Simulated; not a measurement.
# AlCF (triplet): SPW92, PBE, r2SCAN, PBE0, B3LYP over vertical spin and charge gaps and displaced geometries, cc-pVDZ

Aim: run AlCF (triplet) with these functionals over vertical spin and charge gaps and displaced geometries, and hold them against the top wave-function level at the same points.

Method: cc-pVDZ, all electrons in the functionals; program: unnamed code, Gaussian basis.

The runs, in order: SPW92, PBE, r2SCAN, PBE0, B3LYP, at charge 0, triplet; charge 0, singlet; charge 0, quintet; charge 1, doublet; charge 1, quartet; displaced geometry v1; displaced geometry v2 (not every functional at every point).

37 further runs of the same task are left out: 10 for a known fault of the program, 9 that didn't finish, 18 set aside as unsound or not needed.

## (1) The system

The geometry is a PBE0/def2-TZVP stationary point (not a proven minimum).

3 atoms, charge 0, spin multiplicity 3.

Atoms are counted from 1 here; the program's logs count them from 0.

Bond lengths: C1–Al2 1.940 Å, Al2–F3 1.645 Å. Angles: C1–Al2–F3 180.0°.

Geometry (Å):

```xyz
3
charge 0, multiplicity 3
C     0.00000    0.00000    1.84177
Al    0.00000    0.00000   -0.09843
F     0.00000    0.00000   -1.74333
```

No dispersion term is added. B3LYP takes the VWN-RPA correlation.

The geometry shown and the zero of energy belong to the point charge 0, triplet. The yardstick, RCCSDT(Q), and other wave-function levels (R restricted, U unrestricted, valence and pair active spaces) come from earlier runs.

## (2) SPW92, charge 0, triplet

Input file in.yaml:

```yaml
crystal:
  periodic: [false, false, false]
  atoms:
    - {symbol: C, position_ang: [0.000000, 0.000000, 1.841767]}
    - {symbol: Al, position_ang: [0.000000, 0.000000, -0.098433]}
    - {symbol: F, position_ang: [0.000000, 0.000000, -1.743333]}
basis:
  gaussian: {orbitals: cc-pVDZ}
magnetization: {spin_polarized: true, initial_magnetization: 2}
hamiltonian: {xc: {name: SPW92}}
```

The run is started by

```sh
dft run in.yaml --threads 1 --pin off --events-out ev --progress --plain --max-ram 2393MiB
```

The log of the run, cut to the lines that bear on the results:

```text
Functional definition: SPW92
  name "SPW92"
  cite "Dirac, Proc. Camb. Phil. Soc. 26, 376 (1930) doi:10.1017/S0305004100016108"
  cite "Slater, Phys. Rev. 81, 385 (1951) doi:10.1103/PhysRev.81.385"
  cite "Perdew & Wang, Phys. Rev. B 45, 13244 (1992) doi:10.1103/PhysRevB.45.13244"
[...]
569 factors; their error is unknown
[...]
mean field -10290.92048683 eV, -378.1843524547 hartree, gradient 3.5e-5 eV, S^2 2.014788; 0 other end points of the search recorded, 0 dependent functions left out
reference -10290.92051859 eV, -378.1843536219 hartree; 15, 13 occupied and 31, 33 virtual orbitals, 569 factors
Total energy: -10290.92051859 eV, -378.1843536219 hartree
```

It took 0.51 s on 1 thread of Arm Neoverse V2, shared host.

From the report: ⟨S²⟩ of the determinant 2.015 (pure triplet: 2.00).

## (3) SPW92, charge 0, singlet

Edit in.yaml of step 2 so:

```diff
@@ -8,3 +8,3 @@
   gaussian: {orbitals: cc-pVDZ}
-magnetization: {spin_polarized: true, initial_magnetization: 2}
+magnetization: {spin_polarized: true, initial_magnetization: 0}
 hamiltonian: {xc: {name: SPW92}}
```

Launched as before.

The log of the run, cut to the lines that bear on the results:

```text
Functional definition: SPW92
  name "SPW92"
  cite "Dirac, Proc. Camb. Phil. Soc. 26, 376 (1930) doi:10.1017/S0305004100016108"
  cite "Slater, Phys. Rev. 81, 385 (1951) doi:10.1103/PhysRev.81.385"
  cite "Perdew & Wang, Phys. Rev. B 45, 13244 (1992) doi:10.1103/PhysRevB.45.13244"
[...]
569 factors; their error is unknown
[...]
mean field -10290.46043052 eV, -378.1674456969 hartree, gradient 2.1e-5 eV, S^2 1.001479; 12 other end points of the search recorded, 0 dependent functions left out
reference -10290.46046163 eV, -378.1674468404 hartree; 14, 14 occupied and 32, 32 virtual orbitals, 569 factors
Total energy: -10290.46046163 eV, -378.1674468404 hartree
```

Run time: 3.7 s. Hardware: 1 thread of Arm Neoverse V2, shared host.

From the report: ⟨S²⟩ of the determinant 1.001 (pure singlet: 0.00). The determinant is far from a pure spin state, so its energy mixes those of several spin states (harmless only where they are near-degenerate, as at dissociation).

From charge 0, triplet: +44.4 kJ/mol.

## (4) PBE, charge 0, triplet

Edit in.yaml of step 3 so:

```diff
@@ -8,3 +8,4 @@
   gaussian: {orbitals: cc-pVDZ}
-magnetization: {spin_polarized: true, initial_magnetization: 0}
-hamiltonian: {xc: {name: SPW92}}
+magnetization: {spin_polarized: true, initial_magnetization: 2}
+hamiltonian: {xc: {name: PBE}}
+output: {orbitals: {seedname: orbitals}}
```

Same command.

The log of the run, cut to the lines that bear on the results:

```text
Functional definition: PBE
  name "PBE"
  cite "Perdew, Burke & Ernzerhof, Phys. Rev. Lett. 77, 3865 (1996) doi:10.1103/PhysRevLett.77.3865"
  parent pbe
[...]
569 factors; their error is unknown
[...]
mean field -10339.35152534 eV, -379.9641602922 hartree, gradient 4.2e-5 eV, S^2 2.004240; 0 other end points of the search recorded, 0 dependent functions left out
reference -10339.35156097 eV, -379.9641616013 hartree; 15, 13 occupied and 31, 33 virtual orbitals, 569 factors
Total energy: -10339.35156097 eV, -379.9641616013 hartree
```

Wall time 0.96 s (1 thread of Arm Neoverse V2, shared host).

From the report: ⟨S²⟩ of the determinant 2.004 (pure triplet: 2.00).

## (5) PBE, charge 0, singlet

Edit in.yaml of step 4 so:

```diff
@@ -8,3 +8,3 @@
   gaussian: {orbitals: cc-pVDZ}
-magnetization: {spin_polarized: true, initial_magnetization: 2}
+magnetization: {spin_polarized: true, initial_magnetization: 0}
 hamiltonian: {xc: {name: PBE}}
```

The command is unchanged.

The log of the run, cut to the lines that bear on the results:

```text
Functional definition: PBE
  name "PBE"
  cite "Perdew, Burke & Ernzerhof, Phys. Rev. Lett. 77, 3865 (1996) doi:10.1103/PhysRevLett.77.3865"
  parent pbe
[...]
569 factors; their error is unknown
[...]
mean field -10339.03203633 eV, -379.9524192874 hartree, gradient 1.1e-5 eV, S^2 1.004060; 10 other end points of the search recorded, 0 dependent functions left out
reference -10339.03207066 eV, -379.9524205493 hartree; 14, 14 occupied and 32, 32 virtual orbitals, 569 factors
Total energy: -10339.03207066 eV, -379.9524205493 hartree
```

It took 7 s on 1 thread of Arm Neoverse V2, shared host.

From the report: ⟨S²⟩ of the determinant 1.004 (pure singlet: 0.00). The determinant is far from a pure spin state, so its energy mixes those of several spin states (harmless only where they are near-degenerate, as at dissociation).

From charge 0, triplet: +30.8 kJ/mol.

## (6) PBE, charge 0, quintet

Edit in.yaml of step 5 so:

```diff
@@ -8,3 +8,3 @@
   gaussian: {orbitals: cc-pVDZ}
-magnetization: {spin_polarized: true, initial_magnetization: 0}
+magnetization: {spin_polarized: true, initial_magnetization: 4}
 hamiltonian: {xc: {name: PBE}}
```

The command is unchanged.

The log of the run, cut to the lines that bear on the results:

```text
Functional definition: PBE
  name "PBE"
  cite "Perdew, Burke & Ernzerhof, Phys. Rev. Lett. 77, 3865 (1996) doi:10.1103/PhysRevLett.77.3865"
  parent pbe
[...]
569 factors; their error is unknown
[...]
mean field -10337.18912859 eV, -379.8846936771 hartree, gradient 4.0e-6 eV, S^2 6.003193; 0 other end points of the search recorded, 0 dependent functions left out
reference -10337.18916491 eV, -379.8846950120 hartree; 16, 12 occupied and 30, 34 virtual orbitals, 569 factors
Total energy: -10337.18916491 eV, -379.8846950120 hartree
```

Run time: 1.1 s. Hardware: 1 thread of Arm Neoverse V2, shared host.

From the report: ⟨S²⟩ of the determinant 6.003 (pure quintet: 6.00).

From charge 0, triplet: +208.6 kJ/mol.

## (7) PBE, charge 1, doublet

Edit in.yaml of step 6 so:

```diff
@@ -8,3 +8,4 @@
   gaussian: {orbitals: cc-pVDZ}
-magnetization: {spin_polarized: true, initial_magnetization: 4}
+total_charge: 1
+magnetization: {spin_polarized: true, initial_magnetization: 1}
 hamiltonian: {xc: {name: PBE}}
```

Launched as before.

The log of the run, cut to the lines that bear on the results:

```text
Functional definition: PBE
  name "PBE"
  cite "Perdew, Burke & Ernzerhof, Phys. Rev. Lett. 77, 3865 (1996) doi:10.1103/PhysRevLett.77.3865"
  parent pbe
[...]
569 factors; their error is unknown
[...]
mean field -10329.99748775 eV, -379.6204057509 hartree, gradient 1.5e-5 eV, S^2 1.315212; 11 other end points of the search recorded, 0 dependent functions left out
reference -10329.99752550 eV, -379.6204071385 hartree; 14, 13 occupied and 32, 33 virtual orbitals, 569 factors
Total energy: -10329.99752550 eV, -379.6204071385 hartree
```

Run time: 6.5 s. Hardware: 1 thread of Arm Neoverse V2, shared host.

From the report: ⟨S²⟩ of the determinant 1.315 (pure doublet: 0.75). The determinant is far from a pure spin state, so its energy mixes those of several spin states (harmless only where they are near-degenerate, as at dissociation).

From charge 0, triplet: +902.5 kJ/mol.

## (8) PBE, charge 1, quartet

Edit in.yaml of step 7 so:

```diff
@@ -9,3 +9,3 @@
 total_charge: 1
-magnetization: {spin_polarized: true, initial_magnetization: 1}
+magnetization: {spin_polarized: true, initial_magnetization: 3}
 hamiltonian: {xc: {name: PBE}}
```

Launched as before.

The log of the run, cut to the lines that bear on the results:

```text
Functional definition: PBE
  name "PBE"
  cite "Perdew, Burke & Ernzerhof, Phys. Rev. Lett. 77, 3865 (1996) doi:10.1103/PhysRevLett.77.3865"
  parent pbe
[...]
569 factors; their error is unknown
[...]
mean field -10330.19341717 eV, -379.6276060245 hartree, gradient 3.6e-5 eV, S^2 3.751074; 0 other end points of the search recorded, 0 dependent functions left out
reference -10330.19345620 eV, -379.6276074586 hartree; 15, 12 occupied and 31, 34 virtual orbitals, 569 factors
Total energy: -10330.19345620 eV, -379.6276074586 hartree
```

Run time: 1 s. Hardware: 1 thread of Arm Neoverse V2, shared host.

From the report: ⟨S²⟩ of the determinant 3.751 (pure quartet: 3.75).

From charge 0, triplet: +883.6 kJ/mol.

## (9) PBE, displaced geometry v1

Input file in.yaml:

```yaml
crystal:
  periodic: [false, false, false]
  atoms:
    - {symbol: C, position_ang: [-0.015433, -0.009008, 1.863406]}
    - {symbol: Al, position_ang: [-0.016266, -0.025151, -0.087947]}
    - {symbol: F, position_ang: [0.031698, 0.034159, -1.775460]}
basis:
  gaussian: {orbitals: cc-pVDZ}
magnetization: {spin_polarized: true, initial_magnetization: 2}
hamiltonian: {xc: {name: PBE}}
output: {orbitals: {seedname: orbitals}}
```

Launched as before.

The log of the run, cut to the lines that bear on the results:

```text
Functional definition: PBE
  name "PBE"
  cite "Perdew, Burke & Ernzerhof, Phys. Rev. Lett. 77, 3865 (1996) doi:10.1103/PhysRevLett.77.3865"
  parent pbe
[...]
569 factors; their error is unknown
[...]
mean field -10339.40604826 eV, -379.9661639726 hartree, gradient 5.4e-5 eV, S^2 2.004575; 0 other end points of the search recorded, 0 dependent functions left out
reference -10339.40608377 eV, -379.9661652774 hartree; 15, 13 occupied and 31, 33 virtual orbitals, 569 factors
Total energy: -10339.40608377 eV, -379.9661652774 hartree
```

Run time: 0.96 s. Hardware: 1 thread of Arm Neoverse V2, shared host.

From the report: ⟨S²⟩ of the determinant 2.005 (pure triplet: 2.00).

From charge 0, triplet: -5.3 kJ/mol.

## (10) PBE, displaced geometry v2

Input file in.yaml:

```yaml
crystal:
  periodic: [false, false, false]
  atoms:
    - {symbol: C, position_ang: [0.084376, 0.005225, 1.836764]}
    - {symbol: Al, position_ang: [-0.080498, 0.013599, -0.091842]}
    - {symbol: F, position_ang: [-0.003878, -0.018825, -1.744922]}
basis:
  gaussian: {orbitals: cc-pVDZ}
magnetization: {spin_polarized: true, initial_magnetization: 2}
hamiltonian: {xc: {name: PBE}}
output: {orbitals: {seedname: orbitals}}
```

Launched as before.

The log of the run, cut to the lines that bear on the results:

```text
Functional definition: PBE
  name "PBE"
  cite "Perdew, Burke & Ernzerhof, Phys. Rev. Lett. 77, 3865 (1996) doi:10.1103/PhysRevLett.77.3865"
  parent pbe
[...]
569 factors; their error is unknown
[...]
mean field -10339.36511073 eV, -379.9646595458 hartree, gradient 6.8e-5 eV, S^2 2.004556; 0 other end points of the search recorded, 0 dependent functions left out
reference -10339.36514593 eV, -379.9646608393 hartree; 15, 13 occupied and 31, 33 virtual orbitals, 569 factors
Total energy: -10339.36514593 eV, -379.9646608393 hartree
```

It took 0.96 s on 1 thread of Arm Neoverse V2, shared host.

From the report: ⟨S²⟩ of the determinant 2.005 (pure triplet: 2.00).

From charge 0, triplet: -1.3 kJ/mol.

## (11) r2SCAN, charge 0, triplet

Input file in.yaml:

```yaml
crystal:
  periodic: [false, false, false]
  atoms:
    - {symbol: C, position_ang: [0.000000, 0.000000, 1.841767]}
    - {symbol: Al, position_ang: [0.000000, 0.000000, -0.098433]}
    - {symbol: F, position_ang: [0.000000, 0.000000, -1.743333]}
basis:
  gaussian: {orbitals: cc-pVDZ}
magnetization: {spin_polarized: true, initial_magnetization: 2}
hamiltonian: {xc: {name: r2SCAN}}
```

The command is unchanged.

The log of the run, cut to the lines that bear on the results:

```text
Functional definition: r2SCAN
  name "r2SCAN"
  cite "Furness, Kaplan, Ning, Perdew & Sun, J. Phys. Chem. Lett. 11, 8208 (2020) doi:10.1021/acs.jpclett.0c02405"
  cite "Furness, Kaplan, Ning, Perdew & Sun, J. Phys. Chem. Lett. 11, 9248 (2020) doi:10.1021/acs.jpclett.0c03077"
  parent r2scan
[...]
569 factors; their error is unknown
[...]
mean field -10344.51517208 eV, -380.1539208098 hartree, gradient 3.8e-5 eV, S^2 2.008188; 2 other end points of the search recorded, 0 dependent functions left out
reference -10344.51518614 eV, -380.1539213265 hartree; 15, 13 occupied and 31, 33 virtual orbitals, 569 factors
Total energy: -10344.51518614 eV, -380.1539213265 hartree
```

Wall time 3.4 s (1 thread of Arm Neoverse V2, shared host).

From the report: ⟨S²⟩ of the determinant 2.008 (pure triplet: 2.00).

## (12) r2SCAN, charge 0, singlet

Edit in.yaml of step 11 so:

```diff
@@ -8,3 +8,4 @@
   gaussian: {orbitals: cc-pVDZ}
-magnetization: {spin_polarized: true, initial_magnetization: 2}
+magnetization: {spin_polarized: true, initial_magnetization: 0}
 hamiltonian: {xc: {name: r2SCAN}}
+output: {forces: true}
```

The command is unchanged.

The log of the run:

```text
Functional definition: r2SCAN
  name "r2SCAN"
  cite "Furness, Kaplan, Ning, Perdew & Sun, J. Phys. Chem. Lett. 11, 8208 (2020) doi:10.1021/acs.jpclett.0c02405"
  cite "Furness, Kaplan, Ning, Perdew & Sun, J. Phys. Chem. Lett. 11, 9248 (2020) doi:10.1021/acs.jpclett.0c03077"
  parent r2scan
  parameter k0 = 0.174
  parameter k1 = 0.065
  parameter a1 = 4.9479
  exchange = r2scan_x(k0 = k0, k1 = k1, a1 = a1)
  correlation = r2scan_c
569 factors; their error is unknown
mean field evaluation 1: about -10336.9657 eV, gradient 3.3e1 eV
mean field evaluation 2: about -10305.3622 eV, gradient 6.3e1 eV
mean field evaluation 4: about -10340.5514 eV, gradient 1.9e1 eV
mean field evaluation 8: about -10342.9836 eV, gradient 1.6e0 eV
mean field evaluation 16: about -10344.2762 eV, gradient 2.9e-3 eV
mean field evaluation 32: about -10344.2472 eV, gradient 4.5e-2 eV
mean field evaluation 64: about -10344.2124 eV, gradient 9.2e-1 eV
mean field -10344.24725107 eV, -380.1440748944 hartree, gradient 2.1e-5 eV, S^2 1.008038; 5 other end points of the search recorded, 0 dependent functions left out
the calculation of the forces begins
reference -10344.24726489 eV, -380.1440754021 hartree; 14, 14 occupied and 32, 32 virtual orbitals, 569 factors
Total energy: -10344.24726489 eV, -380.1440754021 hartree
Atom 0 at     0.000000     0.000000     1.841767 Å, force    -0.000000     0.000000     0.188493 eV/Å
Atom 1 at     0.000000     0.000000    -0.098433 Å, force    -0.000000    -0.000000     1.241296 eV/Å
Atom 2 at     0.000000     0.000000    -1.743333 Å, force     0.000000    -0.000000    -1.429789 eV/Å
Dipole moment:     0.000000    -0.000000    -0.326603 e Å
```

Wall time 10 s (1 thread of Arm Neoverse V2, shared host).

From the report: ⟨S²⟩ of the determinant 1.008 (pure singlet: 0.00). The determinant is far from a pure spin state, so its energy mixes those of several spin states (harmless only where they are near-degenerate, as at dissociation).

From charge 0, triplet: +25.9 kJ/mol.

## (13) r2SCAN, charge 0, quintet

Edit in.yaml of step 12 so:

```diff
@@ -8,4 +8,3 @@
   gaussian: {orbitals: cc-pVDZ}
-magnetization: {spin_polarized: true, initial_magnetization: 0}
+magnetization: {spin_polarized: true, initial_magnetization: 4}
 hamiltonian: {xc: {name: r2SCAN}}
-output: {forces: true}
```

Launched as before.

The log of the run, cut to the lines that bear on the results:

```text
Functional definition: r2SCAN
  name "r2SCAN"
  cite "Furness, Kaplan, Ning, Perdew & Sun, J. Phys. Chem. Lett. 11, 8208 (2020) doi:10.1021/acs.jpclett.0c02405"
  cite "Furness, Kaplan, Ning, Perdew & Sun, J. Phys. Chem. Lett. 11, 9248 (2020) doi:10.1021/acs.jpclett.0c03077"
  parent r2scan
[...]
569 factors; their error is unknown
[...]
mean field -10342.71649682 eV, -380.0878207132 hartree, gradient 4.1e-5 eV, S^2 6.006592; 0 other end points of the search recorded, 0 dependent functions left out
reference -10342.71651084 eV, -380.0878212282 hartree; 16, 12 occupied and 30, 34 virtual orbitals, 569 factors
Total energy: -10342.71651084 eV, -380.0878212282 hartree
```

Wall time 2.9 s (1 thread of Arm Neoverse V2, shared host).

From the report: ⟨S²⟩ of the determinant 6.007 (pure quintet: 6.00).

From charge 0, triplet: +173.5 kJ/mol.

(Continued in part 2 of 3.)
